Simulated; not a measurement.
# MP2/ANO-R1 (density fitting with def2-universal-jkfit, cc-pVTZ-rifit for correlation) run of CH4 (SMILES C)

Aim: the vertical electron affinity of CH4 at MP2/ANO-R1 (density fitting with def2-universal-jkfit, cc-pVTZ-rifit for correlation), from 2 runs. 

Program for the calculation: unnamed code.

6 further runs of the same task are left out: 2 for a known fault of the program, 4 set aside as unsound or not needed.

**Experimental background.**

For the antisymmetric C–H stretch $\nu_3$ of CH$_4$, operando infrared (DRIFTS) spectra give $3016\ \mathrm{cm^{-1}}$ at 503 K for product gas over a Ni–Ga/SiO$_2$ catalyst [1]. The methane band followed over Pd/CeO$_2$ at 473 K in an electric field is at $3016.6\ \mathrm{cm^{-1}}$ [2]. Raman spectra of a natural gas mixture enclosed in fluorite, at room temperature, put $\nu_3$ at $3013\ \mathrm{cm^{-1}}$, as a weak, broad peak [3]; that breadth may account for the difference. The same spectra show the symmetric stretch $\nu_1$ at $2911\ \mathrm{cm^{-1}}$ and the overtone $2\nu_2$ at $3064\ \mathrm{cm^{-1}}$ [3]. This $\nu_1$ is a few wavenumbers below the usual value for dilute methane.

Anharmonicity decides the comparison for the stretches: it lowers them by roughly 4 % from their harmonic values, far more than the spread in $\nu_3$.

The bend $\nu_2$ appears near $1535\ \mathrm{cm^{-1}}$ in coherent Raman spectra at room temperature and atmospheric pressure. This is the centre of an unresolved Q branch, which moves by about $5\ \mathrm{cm^{-1}}$ either way with probe delay [6], so it tests a calculated bend only to within several wavenumbers.

The rotational constants come from high-resolution infrared spectra of deuterated species and need the matching isotopic masses. In the ground vibrational state, $B_0$ is $3.880\ \mathrm{cm^{-1}}$ for CH$_3$D and $3.278 \pm 0.001\ \mathrm{cm^{-1}}$ for CD$_3$H [4]. For CH$_2$D$_2$, $A_0$, $B_0$ and $C_0$ are 4.303, 3.504 and $3.049\ \mathrm{cm^{-1}}$ [5]. The upper state of its C-type band, tentatively assigned as $\nu_3+\nu_6$, has $A$, $B$ and $C$ of 4.255, 3.590 and $3.151\ \mathrm{cm^{-1}}$ [5]; these do not describe the ground-state structure.

At the carbon K-edge, X-ray absorption of neutral CH$_4$ is strongest at 288.0 eV, assigned to C1s→3p. A weak feature at 287.0 eV is assigned to C1s→3s, made visible by vibronic coupling, and C1s→3d absorption begins at 288.7 eV, where the higher $n$p structure ends [7]. A dipole calculation at the fixed tetrahedral geometry gives the 3s line no intensity, so only its energy can be compared, and the measured peak includes vibrational excitation on top of the electronic transition.

Sources

[1] "Structure and Role of a Ga-Promoter in Ni-Based Catalysts for the Selective Hydrogenation of CO2 to Methanol" (2024, doi:10.1021/jacsau.3c00677)
[2] "Surface Protonics Promotes Catalysis" (2016, doi:10.1038/srep38007)
[3] "Phase transitions in natural C-O-H-N-S fluid inclusions - implications for gas mixtures and the behavior of solid H2S at low temperatures" (2021, doi:10.1038/s41467-021-27269-6)
[4] "Some Vibrational-Rotational Bands of Deuterated Methanes" (1959, doi:10.6028/jres.063A.007)
[5] "Analysis of Two Infrared Bands of CH2D2" (1963, doi:10.6028/jres.067A.004)
[6] "The ro-vibrational $\nu_2$ mode spectrum of methane investigated by ultrabroadband coherent Raman spectroscopy" (2023, arXiv:2307.12740)
[7] "Few-femtosecond electronic and structural rearrangements of CH$_4^+$ driven by the Jahn-Teller effect" (2023, arXiv:2311.14013)

This is context; the session makes no direct comparison.

### 1 The molecule

The species is CH4 (5 atoms), meant as a singlet with charge 0. As SMILES, `C`. Geometry: relaxed at PBE0-D4/def2-TZVP.

Bond lengths: C1–H2 1.090 Å, C1–H3 1.090 Å, C1–H4 1.090 Å, C1–H5 1.090 Å. Angles: H2–C1–H3 109.5°, H2–C1–H4 109.5°, H2–C1–H5 109.5°, H3–C1–H4 109.5°, H3–C1–H5 109.5°, H4–C1–H5 109.5°.

### 2 The energy at MP2/ANO-R1 (density fitting with def2-universal-jkfit, cc-pVTZ-rifit for correlation)

run.yaml

```yaml
crystal:
  periodic: [false, false, false]
  atoms:
    - {symbol: C, position_ang: [0.000000, -0.000000, -0.000000]}
    - {symbol: H, position_ang: [0.159000, -0.243200, 1.050200]}
    - {symbol: H, position_ang: [-1.006700, 0.395200, -0.132900]}
    - {symbol: H, position_ang: [0.119700, -0.899500, -0.603300]}
    - {symbol: H, position_ang: [0.728100, 0.747400, -0.313900]}
basis:
  gaussian:
    orbitals: ANO-R1.json
    fitting: {mean_field: def2-universal-jkfit, correlation: cc-pVTZ-rifit}
total_charge: 0
hamiltonian:
  pseudopotentials: {relativity: none}
correlation:
  method: mp2
  frozen_orbitals: {C: 1, H: 0}
accuracy: high
scf:
  lower_state_search: standard
output: {orbitals: {seedname: orbitals}}
```

The basis set ANO-R1 is read from a file made from the Basis Set Exchange's data (not shown).

Started as:

```bash
dft run run.yaml --threads 1 --pin off --max-ram 2610MiB --events-out events.jsonl --progress --plain --runs-dir runs
```

Log:

```text
Warning: RAYON_NUM_THREADS=1 ignored (pool sized by the plan → 1); use --threads N
Functional definition: HF
  name "HF"
  exchange = exact_x
  correlation = 0
147 factors; integrals over basis functions are off by at most 9.1e-2 eV
201 factors; integrals over basis functions are off by at most 2.6e-2 eV
mean field evaluation 1: about -1092.8013 eV, gradient 2.3e1 eV
mean field evaluation 2: about -1093.9864 eV, gradient 8.5e0 eV
mean field evaluation 4: about -1094.1811 eV, gradient 1.6e-1 eV
mean field -1094.18126712 eV, -40.2104199040 hartree, gradient 3.1e-9 eV, S^2 0.000000; 0 other end points of the search recorded, 0 dependent functions left out
1 core orbitals not correlated: weight in the atoms' cores, before any rotation towards them, 1.000 or more for the frozen orbitals, at most 0.000 for the correlated occupied ones
reference -1094.18126712 eV, -40.2104199040 hartree; 4, 4 occupied and 29, 29 virtual orbitals, 201 factors
second order -4.47307799 eV of doubles, -0.00000000 eV of singles
WARN: the results are in doubt because the basis set is contracted for relativity, which is off
Total energy: -1098.65434511 eV, -40.3748024881 hartree
In doubt: the basis set is contracted for relativity, which is off
```

It took 0.12 s on 1 thread of Arm Neoverse V1, shared host.

### 3 The doublet anion

run.yaml, as its differences from that of step 2:

```diff
@@ -12,3 +12,9 @@
     fitting: {mean_field: def2-universal-jkfit, correlation: cc-pVTZ-rifit}
-total_charge: 0
+output: {orbitals: {seedname: orbitals}}
+scf:
+  lower_state_search: standard
+magnetization:
+  spin_polarized: true
+  initial_magnetization: 1
+total_charge: -1
 hamiltonian:
@@ -19,4 +25 @@
 accuracy: high
-scf:
-  lower_state_search: standard
-output: {orbitals: {seedname: orbitals}}
```

The basis set ANO-R1 is read from a file made from the Basis Set Exchange's data (not shown).

Started as:

```bash
dft run run.yaml --threads 1 --pin off --max-ram 2610MiB --events-out events.jsonl --progress --plain --runs-dir runs
```

Log, shortened:

```text
Warning: RAYON_NUM_THREADS=1 ignored (pool sized by the plan → 1); use --threads N
[... 2 set-up lines as earlier in the session ...]
[...]
147 factors; integrals over basis functions are off by at most 9.1e-2 eV
201 factors; integrals over basis functions are off by at most 2.6e-2 eV
[...]
mean field -1090.83280093 eV, -40.0873660411 hartree, gradient 2.1e-8 eV, S^2 0.751880; 0 other end points of the search recorded, 0 dependent functions left out
1 core orbitals not correlated: weight in the atoms' cores, before any rotation towards them, 1.000 or more for the frozen orbitals, at most 0.000 for the correlated occupied ones
reference -1090.83280093 eV, -40.0873660411 hartree; 5, 4 occupied and 28, 29 virtual orbitals, 201 factors
second order -4.86846974 eV of doubles, -0.00000000 eV of singles
WARN: the results are in doubt because the basis set is contracted for relativity, which is off
Total energy: -1095.70127067 eV, -40.2662790041 hartree
In doubt: the basis set is contracted for relativity, which is off
```

It took 0.14 s on 1 thread of Arm Neoverse V1, shared host.

### 4 What came out

At MP2/ANO-R1 (density fitting with def2-universal-jkfit, cc-pVTZ-rifit for correlation), 1 core orbital frozen:

```
                                                                 quantity         value
                                                singlet CH4: total energy  -40.37480 Eh
                         singlet CH4: HOMO energy (Hartree–Fock orbitals)     -14.80 eV
                         singlet CH4: LUMO energy (Hartree–Fock orbitals)       3.43 eV
                       singlet CH4: HOMO–LUMO gap (Hartree–Fock orbitals)      18.23 eV
                  singlet CH4: correlation energy (1 core orbital frozen)    -164.4 mEh
                                              doublet anion: total energy  -40.26628 Eh
doublet anion: HOMO energy (Hartree–Fock orbitals) (highest over α and β)       3.26 eV
 doublet anion: LUMO energy (Hartree–Fock orbitals) (lowest over α and β)       8.57 eV
                doublet anion: correlation energy (1 core orbital frozen)    -178.9 mEh
                         doublet anion: ⟨S²⟩ of the reference determinant         0.752
                        vertical electron affinity (to the doublet anion)     -2.953 eV
```

**Reading.** The anion lies 2.95 eV (285 kJ/mol) above the neutral: the electron isn't bound at this level, and such a value depends on the basis. Without diffuse functions anions come out too high. The basis (singlet CH4) was made for a relativistic Hamiltonian, but the run is non-relativistic. The HOMO (doublet anion) lies at positive energy, 3.26 eV: the electron is unbound at this level or held by a compact basis; values depend on the basis. The basis (doublet anion) was made for a relativistic Hamiltonian, but the run is non-relativistic.
